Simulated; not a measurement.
**B2H (quartet): one geometry, many settings at angle B2–B1–H3 = 143.7°**

What do other methods and options give for B2H (quartet) at this geometry, and how long do they take?

Program: an electronic-structure code, Gaussian basis. Level of theory: the settings change from run to run. These are calculated values, not measurements.

9 further runs of the same task are left out: 1 for a mislabelled method, 6 that didn't finish, 2 set aside as unsound or not needed.

### Step 1. The system

The geometry derives from a PBE0/def2-TZVP stationary point (not a proven minimum). One angle is set to the value named; bond lengths are kept.

3 atoms, charge 0, spin multiplicity 4.

Atoms are counted from 1 here; the program's logs count them from 0.

Bond lengths: B1–B2 1.520 Å, B1–H3 1.178 Å. Angles: B2–B1–H3 143.7°.

### Step 2. CCSD(T) on UHF/STO-3G

in.yaml

```yaml
crystal:
  periodic: [false, false, false]
  atoms:
    - {symbol: B, position_ang: [-0.242611, 0.000000, 0.640345]}
    - {symbol: B, position_ang: [0.231011, 0.000000, -0.804432]}
    - {symbol: H, position_ang: [0.124420, 0.000000, 1.759968]}
basis:
  gaussian: {orbitals: STO-3G}
magnetization: {spin_polarized: true, initial_magnetization: 3}
correlation: {method: ccsd_t, electrons: all}
scf: {lower_state_search: off}
output: {forces: true}
```

The run is started by

```
dft run in.yaml --threads 1 --pin off --events-out ev --progress --plain --max-ram 2393MiB
```

Log, cut to the lines that bear on the results:

```text
Functional definition: HF
  name "HF"
  cite "Fock, Z. Phys. 61, 126 (1930) doi:10.1007/BF01340294"
  parent pbe
[...]
137 factors; integrals over basis functions are off by at most 2.1e-4 eV
[...]
mean field -1336.00531060 eV, -49.0972895875 hartree, gradient 1.8e-6 eV, S^2 3.761851; 0 other end points of the search recorded, 0 dependent functions left out
reference -1336.00531060 eV, -49.0972895875 hartree; 7, 4 occupied and 4, 7 virtual orbitals, 137 factors
second order -1.41711226 eV of doubles, -0.00000000 eV of singles
cycle   1  -1.78524126 eV  change   -3.7e-1 eV  update   6.2e-2
[...]
cycle  13  -2.07685342 eV  change   -5.8e-7 eV  update   3.9e-7
perturbative correction -0.02119887 eV, -0.0007790439 hartree
[...]
Total energy: -1338.10336288 eV, -49.1743915868 hartree
Atom 0 at    -0.242611     0.000000     0.640345 Å, force     1.565849     0.000000    -0.851056 eV/Å
Atom 1 at     0.231011     0.000000    -0.804432 Å, force    -0.831359     0.000000     0.623100 eV/Å
Atom 2 at     0.124420     0.000000     1.759968 Å, force    -0.734489    -0.000000     0.227955 eV/Å
Dipole moment:    -0.015832    -0.000000    -0.090521 e Å
Checks for a lower state left out: starts, cluster_reference, orbital_swaps, neighbouring_geometries, increment
```

It took 0.27 s on 1 thread of Arm Neoverse V1, shared host.

From the report: ⟨S²⟩ of the determinant 3.762 (pure quartet: 3.75); correlation -2.0981 eV; T1 0.027; largest double amplitude 0.14.

### Step 3. NEVPT2(3,7)/6-31G

in.yaml

```yaml
crystal:
  periodic: [false, false, false]
  atoms:
    - {symbol: B, position_ang: [-0.242611, 0.000000, 0.640345]}
    - {symbol: B, position_ang: [0.231011, 0.000000, -0.804432]}
    - {symbol: H, position_ang: [0.124420, 0.000000, 1.759968]}
basis:
  gaussian: {orbitals: 6-31G}
magnetization: {spin_polarized: false, initial_magnetization: 3}
correlation: {method: sc_nevpt2, electrons: outside_noble_gas, active_space: {window: {electrons: 3, orbitals: 7}, states: [{multiplicity: 4, weights: [1, 1, 1, 0.5]}], root: 2}}
```

Launched as before.

Log, cut to the lines that bear on the results:

```text
Functional definition: HF
  name "HF"
  cite "Fock, Z. Phys. 61, 126 (1930) doi:10.1007/BF01340294"
  parent pbe
[...]
447 factors; integrals over basis functions are off by at most 1.3e-7 eV
[...]
mean field -1354.16105134 eV, -49.7645007536 hartree, gradient 3.3e-6 eV, S^2 3.750000; 1 other end points of the search recorded, 0 dependent functions left out
reference -1354.16105134 eV, -49.7645007536 hartree; 7, 4 occupied and 13, 16 virtual orbitals, 447 factors
state -1354.50916550 eV, -49.7772937127 hartree
state -1351.02494833 eV, -49.6492510935 hartree
state -1350.66851030 eV, -49.6361522377 hartree
state -1350.01388752 eV, -49.6120952941 hartree
state -1354.50916550 eV, -49.7772937127 hartree; corrected -1356.07854220 eV, -49.8349672426 hartree
state -1351.02494833 eV, -49.6492510935 hartree; corrected -1352.28744591 eV, -49.6956470240 hartree
state -1350.66851030 eV, -49.6361522377 hartree; corrected -1351.98376920 eV, -49.6844871107 hartree
state -1350.01388752 eV, -49.6120952941 hartree; corrected -1351.36591681 eV, -49.6617814542 hartree
Total energy: -1351.98376920 eV, -49.6844871107 hartree
```

Wall time 0.51 s (1 thread of Arm Neoverse V1, shared host).

From the report: 20 determinants; active occupations (of the averaged states) 1.00, 0.66, 0.61, 0.48, 0.25, 0.00, 0.00.

### Step 4. NEVPT4(SD)(7,5)/6-31G

in.yaml

```yaml
crystal:
  periodic: [false, false, false]
  atoms:
    - {symbol: B, position_ang: [-0.242611, 0.000000, 0.640345]}
    - {symbol: B, position_ang: [0.231011, 0.000000, -0.804432]}
    - {symbol: H, position_ang: [0.124420, 0.000000, 1.759968]}
basis:
  gaussian: {orbitals: 6-31G}
magnetization: {spin_polarized: false, initial_magnetization: 3}
correlation: {method: fic_nevpt4_sd, electrons: outside_noble_gas, active_space: {window: {electrons: 7, orbitals: 5}, states: [{multiplicity: 4, weights: [0.5, 1, 1]}], root: 0}}
```

Same command.

Log, cut to the lines that bear on the results:

```text
Functional definition: HF
  name "HF"
  cite "Fock, Z. Phys. 61, 126 (1930) doi:10.1007/BF01340294"
  parent pbe
[...]
447 factors; integrals over basis functions are off by at most 1.3e-7 eV
[...]
mean field -1354.16105134 eV, -49.7645007536 hartree, gradient 3.3e-6 eV, S^2 3.750000; 1 other end points of the search recorded, 0 dependent functions left out
reference -1354.16105134 eV, -49.7645007536 hartree; 7, 4 occupied and 13, 16 virtual orbitals, 447 factors
state -1354.05605613 eV, -49.7606422507 hartree
state -1347.38416943 eV, -49.5154549367 hartree
state -1347.26498199 eV, -49.5110748792 hartree
state -1354.05605613 eV, -49.7606422507 hartree; corrected -1356.46617589 eV, -49.8492125182 hartree
state -1347.38416943 eV, -49.5154549367 hartree; corrected -1350.81992838 eV, -49.6417167494 hartree
state -1347.26498199 eV, -49.5110748792 hartree; corrected -1350.55144480 eV, -49.6318501598 hartree
Total energy: -1356.46617589 eV, -49.8492125182 hartree
```

Run time: 0.45 s. Hardware: 1 thread of Arm Neoverse V1, shared host.

From the report: 6 determinants; active occupations (of the averaged states) 2.00, 1.40, 1.40, 1.20, 1.00.

### Step 5. MRCISD+Q(7,6)/cc-pVDZ

in.yaml

```yaml
crystal:
  periodic: [false, false, false]
  atoms:
    - {symbol: B, position_ang: [-0.242611, 0.000000, 0.640345]}
    - {symbol: B, position_ang: [0.231011, 0.000000, -0.804432]}
    - {symbol: H, position_ang: [0.124420, 0.000000, 1.759968]}
basis:
  gaussian: {orbitals: cc-pVDZ, fitting: {mean_field: def2-universal-jkfit}}
magnetization: {spin_polarized: false, initial_magnetization: 3}
correlation: {method: fic_mrcisd_q, electrons: valence, active_space: {window: {electrons: 7, orbitals: 6}, states: [{multiplicity: 4, weights: [1, 1]}], root: 0}}
```

The command is unchanged.

Log, cut to the lines that bear on the results:

```text
Functional definition: HF
  name "HF"
  cite "Fock, Z. Phys. 61, 126 (1930) doi:10.1007/BF01340294"
  parent pbe
[...]
168 factors; integrals over basis functions are off by at most 2.5e-1 eV
[...]
mean field -1354.65452139 eV, -49.7826354433 hartree, gradient 2.4e-6 eV, S^2 3.750000; 0 other end points of the search recorded, 0 dependent functions left out
reference -1354.65452139 eV, -49.7826354433 hartree; 7, 4 occupied and 26, 29 virtual orbitals, 168 factors
state -1354.86848712 eV, -49.7904985389 hartree
state -1351.66141697 eV, -49.6726408846 hartree
contracted CI cycle   1: correlation 0.00000000 eV, 0.0000000000 hartree, residual 1.30e1 eV
contracted CI cycle   2: correlation -3.07215709 eV, -0.1128996908 hartree, residual 2.53e0 eV
contracted CI cycle   3: correlation -3.20345933 eV, -0.1177249590 hartree, residual 5.69e-1 eV
[...]
contracted CI cycle   2: correlation -2.67644641 eV, -0.0983575915 hartree, residual 2.11e0 eV
contracted CI cycle   3: correlation -2.76587354 eV, -0.1016439777 hartree, residual 4.92e-1 eV
contracted CI cycle   4: correlation -2.77063117 eV, -0.1018188173 hartree, residual 1.37e-1 eV
contracted CI cycle   5: correlation -2.77104663 eV, -0.1018340852 hartree, residual 4.42e-2 eV
contracted CI cycle   6: correlation -2.77109769 eV, -0.1018359619 hartree, residual 1.70e-2 eV
contracted CI cycle   7: correlation -2.77110732 eV, -0.1018363157 hartree, residual 7.67e-3 eV
contracted CI cycle   8: correlation -2.77110931 eV, -0.1018363888 hartree, residual 3.36e-3 eV
contracted CI cycle   9: correlation -2.77110968 eV, -0.1018364026 hartree, residual 1.49e-3 eV
contracted CI cycle  10: correlation -2.77110975 eV, -0.1018364049 hartree, residual 5.58e-4 eV
state -1351.66141697 eV, -49.6726408846 hartree; corrected -1354.60091377 eV, -49.7806653996 hartree
Total energy: -1358.31888377 eV, -49.9172982771 hartree
```

Run time: 0.69 s. Hardware: 1 thread of Arm Neoverse V1, shared host.

From the report: 55 determinants; active occupations (of the averaged states) 2.00, 1.98, 1.00, 1.00, 0.51, 0.51.

### Step 6. CCSD/STO-3G

in.yaml

```yaml
crystal:
  periodic: [false, false, false]
  atoms:
    - {symbol: B, position_ang: [-0.242611, 0.000000, 0.640345]}
    - {symbol: B, position_ang: [0.231011, 0.000000, -0.804432]}
    - {symbol: H, position_ang: [0.124420, 0.000000, 1.759968]}
basis:
  gaussian: {orbitals: STO-3G, fitting: {mean_field: def2-universal-jkfit}}
magnetization: {spin_polarized: true, initial_magnetization: 3}
hamiltonian: {xc: {name: B3LYP}}
correlation: {method: ccsd, electrons: outside_noble_gas}
output: {forces: true}
```

Launched as before.

Log, cut to the lines that bear on the results:

```text
Functional definition: B3LYP
  name "B3LYP"
  cite "Stephens, Devlin, Chabalowski & Frisch, J. Phys. Chem. 98, 11623 (1994) doi:10.1021/j100096a001"
  cite "Becke, Phys. Rev. A 38, 3098 (1988) doi:10.1103/PhysRevA.38.3098"
  cite "Lee, Yang & Parr, Phys. Rev. B 37, 785 (1988) doi:10.1103/PhysRevB.37.785"
  cite "Vosko, Wilk & Nusair, Can. J. Phys. 58, 1200 (1980) doi:10.1139/p80-159"
[...]
168 factors; integrals over basis functions are off by at most 3.1e-3 eV
[...]
mean field -1344.70002891 eV, -49.4168145921 hartree, gradient 8.2e-7 eV, S^2 3.753556; 0 other end points of the search recorded, 0 dependent functions left out
2 core orbitals not correlated: weight in the atoms' cores, before any rotation towards them, 1.000 or more for the frozen orbitals, at most 0.000 for the correlated occupied ones
reference -1335.89420144 eV, -49.0932064013 hartree; 5, 2 occupied and 4, 7 virtual orbitals, 168 factors
second order -1.54248126 eV of doubles, -0.03540464 eV of singles
cycle   1  -1.94618427 eV  change   -3.7e-1 eV  update   5.4e-2
[...]
cycle  12  -2.14639315 eV  change    2.0e-6 eV  update   8.2e-7
[...]
Total energy: -1338.04059459 eV, -49.1720848945 hartree
Atom 0 at    -0.242611     0.000000     0.640345 Å, force     1.601776     0.000000    -0.882643 eV/Å
Atom 1 at     0.231011     0.000000    -0.804432 Å, force    -0.853300    -0.000000     0.664763 eV/Å
Atom 2 at     0.124420     0.000000     1.759968 Å, force    -0.748477     0.000000     0.217880 eV/Å
Dipole moment:    -0.016487    -0.000000    -0.090551 e Å
```

It took 0.69 s on 1 thread of Arm Neoverse V1, shared host.

From the report: ⟨S²⟩ of the determinant 3.754 (pure quartet: 3.75); correlation -2.1464 eV; T1 0.009; largest double amplitude 0.13. The orbitals are Kohn-Sham ones, so correlation energy and T1 don't compare with those on Hartree-Fock orbitals.

### Step 7. CASSCF(3,4)/6-31G*

in.yaml

```yaml
crystal:
  periodic: [false, false, false]
  atoms:
    - {symbol: B, position_ang: [-0.242611, 0.000000, 0.640345]}
    - {symbol: B, position_ang: [0.231011, 0.000000, -0.804432]}
    - {symbol: H, position_ang: [0.124420, 0.000000, 1.759968]}
basis:
  gaussian: {orbitals: "6-31G*"}
magnetization: {spin_polarized: false, initial_magnetization: 3}
correlation: {active_space: {window: {electrons: 3, orbitals: 4}, states: [{multiplicity: 4, weights: [1, 1]}]}}
output: {forces: true}
```

The command is unchanged.

Log, cut to the lines that bear on the results:

```text
Functional definition: HF
  name "HF"
  cite "Fock, Z. Phys. 61, 126 (1930) doi:10.1007/BF01340294"
  parent pbe
[...]
539 factors; integrals over basis functions are off by at most 1.8e-7 eV
[...]
mean field -1354.47716596 eV, -49.7761177515 hartree, gradient 5.7e-6 eV, S^2 3.750000; 1 other end points of the search recorded, 0 dependent functions left out
reference -1354.47716596 eV, -49.7761177515 hartree; 7, 4 occupied and 25, 28 virtual orbitals, 539 factors
state -1354.41690449 eV, -49.7739031833 hartree
state -1351.28267982 eV, -49.6587225509 hartree
[...]
Total energy: -1352.84979215 eV, -49.7163128671 hartree
Atom 0 at    -0.242611     0.000000     0.640345 Å, force    -1.094688    -0.000000     3.300752 eV/Å
Atom 1 at     0.231011     0.000000    -0.804432 Å, force     1.092261     0.000000    -3.413770 eV/Å
Atom 2 at     0.124420     0.000000     1.759968 Å, force     0.002427    -0.000000     0.113017 eV/Å
Dipole moment:     0.041764    -0.000000     0.010137 e Å
```

Wall time 0.39 s (1 thread of Arm Neoverse V1, shared host).

From the report: 4 determinants; active occupations (of the averaged states) 1.00, 1.00, 0.50, 0.50.

### Step 8. CASCI(5,4)/6-31G

in.yaml

```yaml
crystal:
  periodic: [false, false, false]
  atoms:
    - {symbol: B, position_ang: [-0.242611, 0.000000, 0.640345]}
    - {symbol: B, position_ang: [0.231011, 0.000000, -0.804432]}
    - {symbol: H, position_ang: [0.124420, 0.000000, 1.759968]}
basis:
  gaussian: {orbitals: 6-31G}
magnetization: {spin_polarized: false, initial_magnetization: 3}
correlation: {active_space: {window: {electrons: 5, orbitals: 4}, fixed_orbitals: true}}
scf: {lower_state_search: off}
```

Launched as before.

Log:

```text
Functional definition: HF
  name "HF"
  cite "Fock, Z. Phys. 61, 126 (1930) doi:10.1007/BF01340294"
  parent pbe
  exchange = exact_x
  correlation = 0
these checks for a lower state are left out or cut short: stability, starts, cluster_reference, orbital_swaps, neighbouring_geometries, increment
284 factors; integrals over basis functions are off by at most 2.5e-4 eV
mean field evaluation 1: about -1352.7535 eV, gradient 9.6e0 eV
mean field evaluation 2: about -1352.7595 eV, gradient 9.6e0 eV
mean field evaluation 4: about -1354.1224 eV, gradient 1.2e0 eV
mean field evaluation 8: about -1354.1605 eV, gradient 1.1e-1 eV
mean field -1354.16101346 eV, -49.7644993614 hartree, gradient 3.3e-6 eV, S^2 3.750000; 0 other end points of the search recorded, 0 dependent functions left out
reference -1354.16101346 eV, -49.7644993614 hartree; 7, 4 occupied and 13, 16 virtual orbitals, 284 factors
state -1354.16101346 eV, -49.7644993614 hartree
Total energy: -1354.16101346 eV, -49.7644993614 hartree
Checks for a lower state left out: stability, starts, cluster_reference, orbital_swaps, neighbouring_geometries, increment
```

Wall time 0.09 s (1 thread of Arm Neoverse V1, shared host).

From the report: 3 determinants; active occupations 2.00, 1.00, 1.00, 1.00. With so small a space the active step adds no correlation: the energy is the mean field's.

### Step 9. CCSD/STO-3G

in.yaml

```yaml
crystal:
  periodic: [false, false, false]
  atoms:
    - {symbol: B, position_ang: [-0.242611, 0.000000, 0.640345]}
    - {symbol: B, position_ang: [0.231011, 0.000000, -0.804432]}
    - {symbol: H, position_ang: [0.124420, 0.000000, 1.759968]}
basis:
  gaussian: {orbitals: STO-3G}
magnetization: {spin_polarized: false, initial_magnetization: 3}
hamiltonian: {xc: {name: PBE}}
correlation: {method: ccsd, electrons: outside_noble_gas}
accuracy: high
output: {forces: true}
```

Launched as before.

Log, cut to the lines that bear on the results:

```text
Functional definition: PBE
  name "PBE"
  cite "Perdew, Burke & Ernzerhof, Phys. Rev. Lett. 77, 3865 (1996) doi:10.1103/PhysRevLett.77.3865"
  parent pbe
[...]
169 factors; integrals over basis functions are off by at most 2.4e-8 eV
[...]
mean field -1342.21358708 eV, -49.3254395402 hartree, gradient 8.4e-9 eV, S^2 3.750000; 0 other end points of the search recorded, 0 dependent functions left out
[...]
2 core orbitals not correlated: weight in the atoms' cores, before any rotation towards them, 1.000 or more for the frozen orbitals, at most 0.000 for the correlated occupied ones
reference -1335.78674998 eV, -49.0892576328 hartree; 5, 2 occupied and 4, 7 virtual orbitals, 169 factors
second order -1.57445207 eV of doubles, -0.08103022 eV of singles
cycle   1  -2.03296474 eV  change   -3.8e-1 eV  update   5.5e-2
[...]
cycle  21  -2.23363141 eV  change   6.0e-10 eV  update  6.2e-10
[...]
Total energy: -1338.02038138 eV, -49.1713420731 hartree
Atom 0 at    -0.242611     0.000000     0.640345 Å, force     1.604673     0.000000    -0.882362 eV/Å
Atom 1 at     0.231011     0.000000    -0.804432 Å, force    -0.854499     0.000000     0.664164 eV/Å
Atom 2 at     0.124420     0.000000     1.759968 Å, force    -0.750174     0.000000     0.218198 eV/Å
Dipole moment:    -0.016497     0.000000    -0.090839 e Å
```

Wall time 1.8 s (1 thread of Arm Neoverse V1, shared host).

From the report: correlation -2.2336 eV; T1 0.017; largest double amplitude 0.13. The orbitals are Kohn-Sham ones, so correlation energy and T1 don't compare with those on Hartree-Fock orbitals.

### Step 10. MP2 on ROHF/6-31G

in.yaml

```yaml
crystal:
  periodic: [false, false, false]
  atoms:
    - {symbol: B, position_ang: [-0.242611, 0.000000, 0.640345]}
    - {symbol: B, position_ang: [0.231011, 0.000000, -0.804432]}
    - {symbol: H, position_ang: [0.124420, 0.000000, 1.759968]}
basis:
  gaussian: {orbitals: 6-31G}
magnetization: {spin_polarized: false, initial_magnetization: 3}
correlation: {method: mp2, electrons: outside_noble_gas}
```

Same command.

Log:

```text
Functional definition: HF
  name "HF"
  cite "Fock, Z. Phys. 61, 126 (1930) doi:10.1007/BF01340294"
  parent pbe
  exchange = exact_x
  correlation = 0
284 factors; integrals over basis functions are off by at most 2.5e-4 eV
mean field evaluation 1: about -1352.7535 eV, gradient 9.6e0 eV
mean field evaluation 2: about -1352.7595 eV, gradient 9.6e0 eV
mean field evaluation 4: about -1354.1224 eV, gradient 1.2e0 eV
mean field evaluation 8: about -1354.1605 eV, gradient 1.1e-1 eV
mean field evaluation 16: about -1352.4867 eV, gradient 1.1e1 eV
mean field -1354.16101346 eV, -49.7644993614 hartree, gradient 3.3e-6 eV, S^2 3.750000; 1 other end points of the search recorded, 0 dependent functions left out
mean field evaluation 32: about -1354.2250 eV, gradient 3.4e-1 eV
2 core orbitals not correlated: weight in the atoms' cores, before any rotation towards them, 1.000 or more for the frozen orbitals, at most 0.000 for the correlated occupied ones
reference -1354.16101346 eV, -49.7644993614 hartree; 5, 2 occupied and 13, 16 virtual orbitals, 284 factors
second order -1.79093191 eV of doubles, -0.03410997 eV of singles
Total energy: -1355.98605534 eV, -49.8315684134 hartree
```

Wall time 0.12 s (1 thread of Arm Neoverse V1, shared host).

### Step 11. All runs side by side

Where basis and cores are those of an earlier FCI/6-31G run (-1356.6527 eV), and the state is the same kind, the miss against it is given.

```tsv
level	correlated	functions	energy (eV)	from FCI (meV)	time
CCSD(T) on UHF/STO-3G	all	11	-1338.1034		0.27 s
NEVPT2(3,7)/6-31G (excited root 2 of an average)	outside noble gas	20	-1351.9838		0.51 s
NEVPT4(SD)(7,5)/6-31G (lowest root of an average)	outside noble gas	20	-1356.4662		0.45 s
MRCISD+Q(7,6)/cc-pVDZ (lowest root of an average)	valence	33	-1358.3189		0.69 s
CCSD/STO-3G (on B3LYP orbitals)	outside noble gas	11	-1338.0406		0.69 s
CASSCF(3,4)/6-31G* (mean of several states)		32	-1352.8498		0.39 s
CASCI(5,4)/6-31G		20	-1354.1610	2491.7	0.09 s
CCSD/STO-3G (on PBE orbitals)	outside noble gas	11	-1338.0204		1.8 s
MP2 on ROHF/6-31G	outside noble gas	20	-1355.9861	666.7	0.12 s
```

### Step 12. Outcome

| quantity | value |
| --- | --- |
| runs | 9 |
| quickest | CASCI(5,4)/6-31G, 0.09 s |
| slowest | CCSD/STO-3G (on PBE orbitals), 1.8 s |

Total energies in different bases, with other cores or another treatment of relativity can't be set against each other. CCSD/STO-3G (on PBE orbitals) took 19 times as long as CASCI(5,4)/6-31G; the jobs differ in more than the method. Hartree-Fock, CASSCF and CASCI lack dynamic correlation by design.
